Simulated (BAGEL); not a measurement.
# CHCl2F (dichlorofluoromethane) at B3LYP/6-31G(d) (density fitting with qzvpp-jkfit, spherical functions)

Aim: the energy change on altering one bond length of CHCl2F (dichlorofluoromethane) at B3LYP/6-31G* (density fitting with qzvpp-jkfit, spherical functions), from 2 runs. 

The results are computed with BAGEL 1.2.2.

4 further runs of the same task are left out: 4 set aside as unsound or not needed.

**The experiment to reproduce.**

From NIST CCCBDB, for the gas: dipole moment 1.29 D.

How close the calculation comes is told below.

## Step 1: The molecule

CHCl2F has 5 atoms, charge 0, and is taken as a singlet. SMILES: `FC(Cl)Cl`. The shape is that of a PBE0-D4/def2-TZVP optimisation.

Bond lengths: F1–C2 1.340 Å, C2–Cl3 1.759 Å, C2–Cl4 1.759 Å, C2–H5 1.088 Å. Angles: F1–C2–Cl3 109.4°, F1–C2–Cl4 109.4°, Cl3–C2–Cl4 111.6°, F1–C2–H5 109.7°, Cl3–C2–H5 108.4°, Cl4–C2–H5 108.4°.

## Step 2: A single-point energy at B3LYP/6-31G(d) (density fitting with qzvpp-jkfit, spherical functions)

File calc.json:

```json
{ "bagel" : [

{
  "title" : "molecule",
  "basis" : "6-31gs.json",
  "df_basis" : "qzvpp-jkfit",
  "angstrom" : "true",
  "geometry" : [
    { "atom" : "F", "xyz" : [   -0.590600,    0.132500,    1.230400 ] },
    { "atom" : "C", "xyz" : [    0.006400,    0.099400,    0.030700 ] },
    { "atom" : "Cl", "xyz" : [    1.459900,   -0.886800,    0.126900 ] },
    { "atom" : "Cl", "xyz" : [   -1.120400,   -0.525200,   -1.167100 ] },
    { "atom" : "H", "xyz" : [    0.294600,    1.106400,   -0.262500 ] }
  ]
},
{
  "title" : "ks",
  "xc_func" : "b3lyp"
},
{
  "title" : "print",
  "file" : "orbitals.molden",
  "orbitals" : "true"
}

]}
```

The basis set 6-31G* is read from a file made from the Basis Set Exchange's data (not shown).

On the command line:

```
$ BAGEL_NUM_THREADS=1 BAGEL calc.json > calc.out
```

What it wrote:

```text
* using 1 threads per process

  ===============================================================
  ===============================================================

  *** Geometry ***

  { "atom" : "F", "xyz" : [     -1.116072,      0.250389,      2.325119 ] },
  { "atom" : "C", "xyz" : [      0.012094,      0.187839,      0.058015 ] },
  { "atom" : "Cl", "xyz" : [      2.758811,     -1.675809,      0.239806 ] },
  { "atom" : "Cl", "xyz" : [     -2.117249,     -0.992484,     -2.205499 ] },
  { "atom" : "H", "xyz" : [      0.556713,      2.090793,     -0.496053 ] },

  Number of auxiliary basis functions:      426

  Since a DF basis is specified, we compute 2- and 3-index integrals:
    o Being stored without compression. Storage requirement is 0.015 GB

  Number of basis functions:       66
  Number of electrons      :       50

    * METHOD: MOLECULE                             0.14

  *** Kohn-Sham DFT ***

    * Removing 8759 points whose weight is below 1.00e-10
    * Grid points: 65771

  === Nuclear Repulsion ===
   211.9542605243

       - DIIS with orbital gradients will be used.

  === KS iteration (b3lyp / 6-31gs.json) ===
      0      -1039.09804975          0.16936566           0.20
      1      -1029.41651906          0.17550349           0.19
      2       -992.62913992          0.26468335           0.19
      3      -1054.92926087          0.09665255           0.19
      4      -1058.51342371          0.03257055           0.19
      5      -1058.83544769          0.01609459           0.19
      6      -1058.88801307          0.00949268           0.19
      7      -1058.91306914          0.00106422           0.19
      8      -1058.91340899          0.00010628           0.19
      9      -1058.91341252          0.00003444           0.19
     10      -1058.91341302          0.00000585           0.19
     11      -1058.91341304          0.00000180           0.19
     12      -1058.91341304          0.00000058           0.19
     13      -1058.91341304          0.00000019           0.19
     14      -1058.91341304          0.00000006           0.19
     15      -1058.91341304          0.00000002           0.19
     16      -1058.91341304          0.00000000           0.19
    * SCF iteration converged.

    * Permanent dipole moment:
           (   -0.140555,    -0.488797,     0.143664) a.u.

    * METHOD: KS                                   3.44

    * METHOD: PRINT                                0.01

  ===============================================================
```

Run time: 3.9 s. Hardware: 1 thread of Arm Neoverse V2, shared host; peak memory 0.25 GiB.

## Step 3: The distorted shape

File job.json:

```json
{ "bagel": [

{
  "title": "molecule",
  "basis": "6-31gs.json",
  "df_basis": "qzvpp-jkfit",
  "angstrom": true,
  "geometry": [
    { "atom": "F", "xyz": [      -0.889116,       0.149051,       1.830283 ] },
    { "atom": "C", "xyz": [       0.006400,       0.099400,       0.030700 ] },
    { "atom": "Cl", "xyz": [       1.459900,      -0.886800,       0.126900 ] },
    { "atom": "Cl", "xyz": [      -1.120400,      -0.525200,      -1.167100 ] },
    { "atom": "H", "xyz": [       0.294600,       1.106400,      -0.262500 ] }
  ]
},

{ "title": "ks", "xc_func": "b3lyp" },

{ "title": "print", "file": "orbitals.molden", "orbitals": true }

]}
```

The basis set 6-31G* is read from a file made from the Basis Set Exchange's data (not shown).

On the command line:

```
$ BAGEL_NUM_THREADS=1 BAGEL job.json > job.out
```

What it wrote:

```text
* using 1 threads per process

  ===============================================================
  ===============================================================

  *** Geometry ***

  { "atom" : "F", "xyz" : [     -1.680186,      0.281666,      3.458734 ] },
  { "atom" : "C", "xyz" : [      0.012094,      0.187839,      0.058015 ] },
  { "atom" : "Cl", "xyz" : [      2.758811,     -1.675809,      0.239806 ] },
  { "atom" : "Cl", "xyz" : [     -2.117249,     -0.992484,     -2.205499 ] },
  { "atom" : "H", "xyz" : [      0.556713,      2.090793,     -0.496053 ] },

  Number of auxiliary basis functions:      426

  Since a DF basis is specified, we compute 2- and 3-index integrals:
    o Being stored without compression. Storage requirement is 0.015 GB

  Number of basis functions:       66
  Number of electrons      :       50

    * METHOD: MOLECULE                             0.14

  *** Kohn-Sham DFT ***

    * Removing 7976 points whose weight is below 1.00e-10
    * Grid points: 66554

  === Nuclear Repulsion ===
   193.1490955546

       - DIIS with orbital gradients will be used.

  === KS iteration (b3lyp / 6-31gs.json) ===
      0      -1037.22420388          0.14880172           0.20
      1      -1020.32106206          0.15579187           0.19
      2      -1022.42285730          0.15303179           0.19
      3      -1057.04066909          0.06521994           0.19
      4      -1057.71068210          0.04704584           0.19
      5      -1058.56675204          0.02586101           0.19
      6      -1058.66086770          0.01881956           0.19
      7      -1058.80068620          0.00620687           0.19
      8      -1058.81389652          0.00152005           0.19
      9      -1058.81465643          0.00049872           0.19
     10      -1058.81474824          0.00012864           0.19
     11      -1058.81475388          0.00002469           0.19
     12      -1058.81475409          0.00000382           0.19
     13      -1058.81475409          0.00000303           0.19
     14      -1058.81475409          0.00000064           0.19
     15      -1058.81475409          0.00000019           0.19
     16      -1058.81475409          0.00000005           0.19
     17      -1058.81475409          0.00000003           0.19
     18      -1058.81475409          0.00000002           0.19
     19      -1058.81475409          0.00000000           0.19
    * SCF iteration converged.

    * Permanent dipole moment:
           (   -0.593857,    -0.242216,     1.116489) a.u.

    * METHOD: KS                                   4.06

    * METHOD: PRINT                                0.01

  ===============================================================
```

It took 4.5 s on 1 thread of Arm Neoverse V2, shared host; peak memory 0.25 GiB.

## Step 4: Outcome

At B3LYP/6-31G* (density fitting with qzvpp-jkfit, spherical functions):

| quantity | value |
| --- | --- |
| first shape: total energy | -1058.91341 Eh |
| first shape: dipole moment | 1.34 D |
| first shape: HOMO energy | -8.75 eV |
| first shape: LUMO energy | -0.43 eV |
| first shape: HOMO–LUMO gap | 8.32 eV |
| distorted shape: total energy | -1058.81475 Eh |
| distorted shape: dipole moment | 3.27 D |
| distorted shape: HOMO energy | -8.78 eV |
| distorted shape: LUMO energy | -3.59 eV |
| distorted shape: HOMO–LUMO gap | 5.19 eV |
| energy change with the F1–C2 bond stretched from 1.340 to 2.011 Å | 2.685 eV |

In words: With the F1–C2 bond stretched from 1.340 to 2.011 Å the energy rises by 2.68 eV (259 kJ/mol). The first shape isn't relaxed at this level, so the change isn't measured from a minimum. The measured dipole moment is 1.29 D (NIST CCCBDB); the computed value is 0.05 D (4 %) too high.
